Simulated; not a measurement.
# C₅H₁₂S: a spread of methods and bases, part 2 of 2

Gaussian basis; the settings change from run to run. Earlier steps stand in the parts before.

## (7) PBE-QIDH/STO-3G

This run has multiplicity 3, coordinates scaled by 1.05.

in.yaml

```yaml
crystal:
  periodic: [false, false, false]
  atoms:
    - {symbol: C, position_ang: [0.591200, -0.718018, 1.931351]}
    - {symbol: C, position_ang: [-0.185582, -0.104029, 0.677738]}
    - {symbol: C, position_ang: [-1.428654, -1.022955, 0.274800]}
    - {symbol: C, position_ang: [0.829285, 0.107418, -0.542955]}
    - {symbol: C, position_ang: [0.220371, 0.778051, -1.855675]}
    - {symbol: S, position_ang: [-0.549439, 2.501977, -1.603051]}
    - {symbol: H, position_ang: [-0.104930, -0.829521, 2.836625]}
    - {symbol: H, position_ang: [1.010618, -1.759812, 1.684830]}
    - {symbol: H, position_ang: [1.472577, -0.052711, 2.245026]}
    - {symbol: H, position_ang: [-0.591163, 0.931174, 0.974629]}
    - {symbol: H, position_ang: [-2.111675, -1.202592, 1.178994]}
    - {symbol: H, position_ang: [-2.071001, -0.544931, -0.546211]}
    - {symbol: H, position_ang: [-1.074595, -2.049883, -0.103298]}
    - {symbol: H, position_ang: [1.267658, -0.916445, -0.844200]}
    - {symbol: H, position_ang: [1.719857, 0.741512, -0.182707]}
    - {symbol: H, position_ang: [1.016379, 0.847215, -2.676929]}
    - {symbol: H, position_ang: [-0.637980, 0.147904, -2.282114]}
    - {symbol: H, position_ang: [0.627084, 3.145646, -1.166842]}
basis:
  gaussian: {orbitals: STO-3G}
magnetization: {spin_polarized: true, initial_magnetization: 2}
hamiltonian: {xc: {name: PBE-QIDH}}
output: {forces: true}
```

Command:

```
dft run in.yaml --threads 2 --pin off --events-out ev --progress --plain --max-ram 32768MiB --backend cpu
```

Standard output (excerpt; [...] marks lines left out):

```text
Functional definition: PBE-QIDH
  name "PBE-QIDH"
  cite "Brémond, Sancho-García, Pérez-Jiménez & Adamo, J. Chem. Phys. 141, 031101 (2014) doi:10.1063/1.4890314"
  cite "Perdew, Burke & Ernzerhof, Phys. Rev. Lett. 77, 3865 (1996) doi:10.1103/PhysRevLett.77.3865"
[...]
626 factors; integrals over basis functions are off by at most 3.6e-5 eV
[...]
mean field -16003.56429490 eV, -588.1201402323 hartree, gradient 2.1e-6 eV, S^2 2.011062; 0 other end points of the search recorded, 0 dependent functions left out
10 core orbitals not correlated: weight in the atoms' cores, before any rotation towards them, 1.000 or more for the frozen orbitals, at most 0.000 for the correlated occupied ones
reference -16003.56430356 eV, -588.1201405502 hartree; 20, 18 occupied and 16, 18 virtual orbitals, 626 factors
second order -9.23715037 eV of doubles, -0.00000000 eV of singles
[...]
Atom 8 at     1.472577    -0.052711     2.245026 Å, force    -1.539732    -1.067212    -0.622930 eV/Å
Atom 9 at    -0.591163     0.931174     0.974629 Å, force     0.593478    -1.665401    -0.352657 eV/Å
Atom 10 at    -2.111675    -1.202592     1.178994 Å, force     1.213727     0.336664    -1.450970 eV/Å
Atom 11 at    -2.071001    -0.544931    -0.546211 Å, force     1.226215    -0.728022     1.373452 eV/Å
Atom 12 at    -1.074595    -2.049883    -0.103298 Å, force    -0.554445     1.855615     0.661777 eV/Å
Atom 13 at     1.267658    -0.916445    -0.844200 Å, force    -0.613443     1.498949     0.910954 eV/Å
Atom 14 at     1.719857     0.741512    -0.182707 Å, force    -1.488560    -0.974620    -0.469937 eV/Å
Atom 15 at     1.016379     0.847215    -2.676929 Å, force    -1.021036    -0.362720     1.415092 eV/Å
Atom 16 at    -0.637980     0.147904    -2.282114 Å, force     1.474092     1.057683     0.872315 eV/Å
Atom 17 at     0.627084     3.145646    -1.166842 Å, force    -0.355253    -1.714613    -0.454679 eV/Å
Dipole moment:    -0.009091     0.386123     0.017320 e Å
```

It took 5.5 s on 2 threads of AMD EPYC 7R13, shared host.

Largest force 11.124 eV/Å, dipole 1.86 D, ⟨S²⟩ 2.011.

## (8) RPA/ANO-RCC-VTZP

This run has atoms shaken by 0.08 Å.

in.yaml

```yaml
crystal:
  periodic: [false, false, false]
  atoms:
    - {symbol: C, position_ang: [0.597962, -0.745492, 1.813573]}
    - {symbol: C, position_ang: [0.050027, -0.159379, 0.644612]}
    - {symbol: C, position_ang: [-1.288042, -1.003586, 0.306907]}
    - {symbol: C, position_ang: [0.847556, 0.036253, -0.363628]}
    - {symbol: C, position_ang: [0.181142, 0.808603, -1.738401]}
    - {symbol: S, position_ang: [-0.581859, 2.367636, -1.645277]}
    - {symbol: H, position_ang: [-0.085571, -0.877909, 2.785101]}
    - {symbol: H, position_ang: [1.010090, -1.682466, 1.677608]}
    - {symbol: H, position_ang: [1.387377, -0.145172, 2.121225]}
    - {symbol: H, position_ang: [-0.553253, 0.914800, 0.898130]}
    - {symbol: H, position_ang: [-2.181398, -1.246980, 1.275640]}
    - {symbol: H, position_ang: [-1.975825, -0.528723, -0.654070]}
    - {symbol: H, position_ang: [-0.929941, -1.882133, -0.088823]}
    - {symbol: H, position_ang: [1.243520, -0.896330, -0.848441]}
    - {symbol: H, position_ang: [1.626605, 0.785111, -0.206906]}
    - {symbol: H, position_ang: [0.970421, 0.880274, -2.578603]}
    - {symbol: H, position_ang: [-0.565858, 0.133575, -2.318103]}
    - {symbol: H, position_ang: [0.621910, 2.919395, -1.217231]}
basis:
  gaussian: {orbitals: ANO-RCC-VTZP}
hamiltonian: {xc: {name: HF}}
correlation: {method: rpa}
```

Command:

```
dft run in.yaml --threads 2 --pin off --events-out ev --progress --plain --max-ram 32768MiB --backend cuda --devices 0, --max-vram 18GiB
```

Standard output:

```text
Functional definition: HF
  name "HF"
  cite "Fock, Z. Phys. 61, 126 (1930) doi:10.1007/BF01340294"
  parent pbe
  exchange = exact_x
  correlation = 0
2001 factors; integrals over basis functions are off by at most 9.0e-4 eV
mean field evaluation 1: about -16183.5643 eV, gradient 4.2e1 eV
mean field evaluation 2: about -16183.7270 eV, gradient 4.2e1 eV
mean field evaluation 4: about -16189.1144 eV, gradient 5.6e0 eV
mean field evaluation 8: about -16189.2390 eV, gradient 1.1e-1 eV
mean field -16189.23911812 eV, -594.9435641305 hartree, gradient 2.9e-6 eV, S^2 0.000000; 0 other end points of the search recorded, 0 dependent functions left out
10 core orbitals not correlated: weight in the atoms' cores, before any rotation towards them, 1.000 or more for the frozen orbitals, at most 0.000 for the correlated occupied ones
reference -16189.23911812 eV, -594.9435641305 hartree; 19, 19 occupied and 323, 323 virtual orbitals, 2001 factors
Total energy: -16225.50826750 eV, -596.2764307860 hartree
Relativity: scalar
```

It took 13 s on 1 × H100 (card shared with other runs) with 2 threads of AMD EPYC 7R13, shared host; peak host memory 1.9 GiB.

## (9) PBE/STO-3G

Options: the search for lower states set to full.

in.yaml

```yaml
crystal:
  periodic: [false, false, false]
  atoms:
    - {symbol: C, position_ang: [0.563047, -0.683826, 1.839382]}
    - {symbol: C, position_ang: [-0.176745, -0.099075, 0.645465]}
    - {symbol: C, position_ang: [-1.360623, -0.974243, 0.261714]}
    - {symbol: C, position_ang: [0.789796, 0.102302, -0.517100]}
    - {symbol: C, position_ang: [0.209877, 0.741001, -1.767310]}
    - {symbol: S, position_ang: [-0.523276, 2.382835, -1.526715]}
    - {symbol: H, position_ang: [-0.099934, -0.790020, 2.701548]}
    - {symbol: H, position_ang: [0.962493, -1.676011, 1.604600]}
    - {symbol: H, position_ang: [1.402454, -0.050201, 2.138120]}
    - {symbol: H, position_ang: [-0.563012, 0.886833, 0.928218]}
    - {symbol: H, position_ang: [-2.011119, -1.145326, 1.122851]}
    - {symbol: H, position_ang: [-1.972382, -0.518982, -0.520201]}
    - {symbol: H, position_ang: [-1.023424, -1.952270, -0.098379]}
    - {symbol: H, position_ang: [1.207294, -0.872804, -0.804000]}
    - {symbol: H, position_ang: [1.637959, 0.706202, -0.174007]}
    - {symbol: H, position_ang: [0.967980, 0.806871, -2.549456]}
    - {symbol: H, position_ang: [-0.607600, 0.140861, -2.173442]}
    - {symbol: H, position_ang: [0.597223, 2.995854, -1.111278]}
basis:
  gaussian: {orbitals: STO-3G}
hamiltonian: {xc: {name: PBE}}
scf: {lower_state_search: full}
```

Command:

```
dft run in.yaml --threads 2 --pin off --events-out ev --progress --plain --max-ram 32768MiB --backend cpu
```

Standard output:

```text
Functional definition: PBE
  name "PBE"
  cite "Perdew, Burke & Ernzerhof, Phys. Rev. Lett. 77, 3865 (1996) doi:10.1103/PhysRevLett.77.3865"
  parent pbe
  parameter kappa = 0.804
  parameter beta = 0.06672455060314922
  exchange = pbe_x(kappa = kappa, mu = beta*pi^2/3)
  correlation = pbe_c(beta = beta)
628 factors; integrals over basis functions are off by at most 3.8e-5 eV
mean field evaluation 1: about -16019.9377 eV, gradient 5.3e0 eV
mean field evaluation 2: about -16019.7690 eV, gradient 5.3e0 eV
mean field evaluation 4: about -16019.8382 eV, gradient 1.3e0 eV
mean field evaluation 8: about -16019.8427 eV, gradient 8.3e-3 eV
mean field -16019.84274797 eV, -588.7183623483 hartree, gradient 2.9e-5 eV, S^2 0.000000; 0 other end points of the search recorded, 0 dependent functions left out
reference -16019.84277585 eV, -588.7183633732 hartree; 29, 29 occupied and 17, 17 virtual orbitals, 628 factors
Total energy: -16019.84277585 eV, -588.7183633732 hartree
```

Wall time 0.95 s (2 threads of AMD EPYC 7R13, shared host).

## (10) r2SCAN50/def2-TZVP

Changes to in.yaml since step 9:

```diff
@@ -22,4 +22,4 @@
 basis:
-  gaussian: {orbitals: STO-3G}
-hamiltonian: {xc: {name: PBE}}
-scf: {lower_state_search: full}
+  gaussian: {orbitals: def2-TZVP}
+hamiltonian: {xc: {name: r2SCAN50}}
+output: {forces: true}
```

Same command.

Standard output (excerpt; [...] marks lines left out):

```text
Functional definition: r2SCAN50
  name "r2SCAN50"
  cite "Bursch, Neugebauer, Ehlert & Grimme, J. Chem. Phys. 156, 134105 (2022) doi:10.1063/5.0086040"
  cite "Furness, Kaplan, Ning, Perdew & Sun, J. Phys. Chem. Lett. 11, 8208 (2020) doi:10.1021/acs.jpclett.0c02405"
  cite "Furness, Kaplan, Ning, Perdew & Sun, J. Phys. Chem. Lett. 11, 9248 (2020) doi:10.1021/acs.jpclett.0c03077"
  parent r2scan
[...]
1927 factors; their error is unknown
[...]
mean field -16213.94067701 eV, -595.8513296764 hartree, gradient 4.6e-5 eV, S^2 0.000000; 0 other end points of the search recorded, 0 dependent functions left out
[...]
reference -16213.94068515 eV, -595.8513299754 hartree; 29, 29 occupied and 235, 235 virtual orbitals, 1927 factors
Total energy: -16213.94068515 eV, -595.8513299754 hartree
Atom 0 at     0.563047    -0.683826     1.839382 Å, force     0.030695    -0.038149     0.037157 eV/Å
[...]
Atom 8 at     1.402454    -0.050201     2.138120 Å, force    -0.239292    -0.171703    -0.093274 eV/Å
Atom 9 at    -0.563012     0.886833     0.928218 Å, force     0.110574    -0.288862    -0.072386 eV/Å
Atom 10 at    -2.011119    -1.145326     1.122851 Å, force     0.191885     0.052746    -0.233067 eV/Å
Atom 11 at    -1.972382    -0.518982    -0.520201 Å, force     0.179920    -0.116257     0.219353 eV/Å
Atom 12 at    -1.023424    -1.952270    -0.098379 Å, force    -0.078969     0.272361     0.099601 eV/Å
Atom 13 at     1.207294    -0.872804    -0.804000 Å, force    -0.125805     0.267303     0.077940 eV/Å
Atom 14 at     1.637959     0.706202    -0.174007 Å, force    -0.243892    -0.159225    -0.091810 eV/Å
Atom 15 at     0.967980     0.806871    -2.549456 Å, force    -0.218202    -0.007558     0.240957 eV/Å
Atom 16 at    -0.607600     0.140861    -2.173442 Å, force     0.237821     0.166116     0.124169 eV/Å
Atom 17 at     0.597223     2.995854    -1.111278 Å, force    -0.285339    -0.144808    -0.101740 eV/Å
Dipole moment:     0.249023    -0.209664     0.051379 e Å
```

Run time: 13 s. Hardware: 2 threads of AMD EPYC 7R13, shared host; peak memory 1 GiB.

Largest force 0.449 eV/Å, dipole 1.58 D.

## (11) All runs side by side

```csv
level,charge,multiplicity,geometry,functions,energy (eV),time
wB97X-V/x2c-TZVPPall,0,1,scaled,365,-16244.276,9.5 s
rPW86-PBE/pcseg-2,0,1,scaled,352,-16237.774,10 s
HSE06/def2-SVPD,1,2,"relaxed, point charge",223,-16185.681,16 s
BHLYP/aug-cc-pVTZ,0,1,relaxed,556,-16244.091,9 s
revPBE/ANO-RCC-VTZP,1,2,relaxed,352,-16239.903,11 s
PBE-QIDH/STO-3G,0,3,scaled,46,-16006.643,5.5 s
RPA/ANO-RCC-VTZP,0,1,shaken,352,-16225.508,13 s
PBE/STO-3G,0,1,relaxed,46,-16019.843,0.95 s
r2SCAN50/def2-TZVP,0,1,relaxed,264,-16213.941,13 s
```

## (12) Outcome

This closing draws on all 2 parts.

| quantity | value |
| --- | --- |
| runs | 9 |
| quickest | PBE/STO-3G, 0.95 s |
| slowest | HSE06/def2-SVPD, 16 s |
| spread of total energies, same state and geometry | 224.2 eV |
| dipole, same state and geometry | 1.53 to 1.58 D |

In words: HSE06/def2-SVPD took 17 times as long as PBE/STO-3G. The jobs differ in tasks and options as well as level. The totals spread over 224 eV; they can't be compared across methods or bases. Some of these runs are scalar-relativistic and others not, which shifts the totals of all-electron atoms past neon by eV; core potentials, where a basis has them, take the core out of the total altogether. At the PBE0-D4/def2-TZVP geometry and in the same state, runs without warnings or point charges leave forces up to 0.45 eV/Å (r2SCAN50/def2-TZVP), against 5.5 eV/Å where the atoms were moved.
